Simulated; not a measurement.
# PS₂ (doublet): inputs that go wrong at distance S1–P2 = 5.270 Å

2 inputs are run for PS₂ (doublet) as typed; the log has to tell whether the result can be used and what must change.

Computed with an electronic-structure code, Gaussian basis. Level: the settings change from run to run.

40 further runs of the same task are left out: 4 for a known fault of the program, 30 that didn't finish, 6 set aside as unsound or not needed.

## Step 1: The geometry

The geometry derives from a PBE0/def2-TZVP stationary point (not a proven minimum). One bond is set to the value named and the two fragments are kept rigid.

3 atoms, charge 0, spin multiplicity 2.

Atoms are counted from 1 here; the program's logs count them from 0.

Bond lengths: P2–S3 1.911 Å.

As a file:

```csv
atom,x (Å),y (Å),z (Å)
S1,0.0000,-1.1442,3.7892
P2,0.0000,0.9725,-1.0370
S3,0.0000,0.2048,-2.7874
```

## Step 2: Try 1

File in.yaml:

```yaml
crystal:
  periodic: [false, false, false]
  atoms:
    - {symbol: S, position_ang: [0.000000, -1.144181, 3.789201]}
    - {symbol: P, position_ang: [0.000000, 0.972477, -1.037046]}
    - {symbol: S, position_ang: [0.000000, 0.204799, -2.787448]}
basis:
  gaussian: {orbitals: cc-pVDZ}
magnetization: {spin_polarized: false, initial_magnetization: 1}
correlation: {method: ccsd_t, frozen_orbitals: {S: 0}}
accuracy: high
scf: {lower_state_search: light}
```

Run with:

```console
$ dft run in.yaml --threads 1 --pin off --events-out ev --progress --plain --max-ram 2393MiB
```

Log:

```text
Functional definition: HF
  name "HF"
  cite "Fock, Z. Phys. 61, 126 (1930) doi:10.1007/BF01340294"
  parent pbe
  exchange = exact_x
  correlation = 0
Error: "frozen_orbitals" has no count for P
```

It took 0.03 s on 1 thread of Arm Neoverse V1, shared host.

What is wrong: The run was refused. The frozen-orbital counts are incomplete or too large. Cure: leave frozen_orbitals out, or give each element a count that its core has.

## Step 3: Try 2

File in.yaml:

```yaml
crystal:
  periodic: [false, false, false]
  atoms:
    - {symbol: S, position_ang: [0.000000, -1.144181, 3.789201]}
    - {symbol: P, position_ang: [0.000000, 0.972477, -1.037046]}
    - {symbol: S, position_ang: [0.000000, 0.204799, -2.787448]}
basis:
  gaussian: {orbitals: cc-pVDZ}
magnetization: {spin_polarized: false, initial_magnetization: 1}
correlation: {method: fic_mrcisd_q, electrons: valence, active_space: {window: {electrons: 3, orbitals: 3}, states: [{multiplicity: 2, weights: [-1, 1]}]}}
```

The command is unchanged.

Log:

```text
Error: set 0 asks for 2 states and needs as many positive weights; it has [-1.0, 1.0]
```

Wall time 0.03 s (1 thread of Arm Neoverse V1, shared host).

**Diagnosis.** The run was refused. The list of states asked for (weights, spin or count) can't be met. Cure: mend what the message names.

## Step 4: Summary

```csv
try,level,ended,cause,time
1,CCSD(T) on ROHF/cc-pVDZ,refused,the frozen-orbital counts are incomplete or too large,0.03 s
2,"MRCISD+Q(3,3)/cc-pVDZ",refused,"the list of states asked for (weights, spin or count) can't be met",0.03 s
```

2 refused.
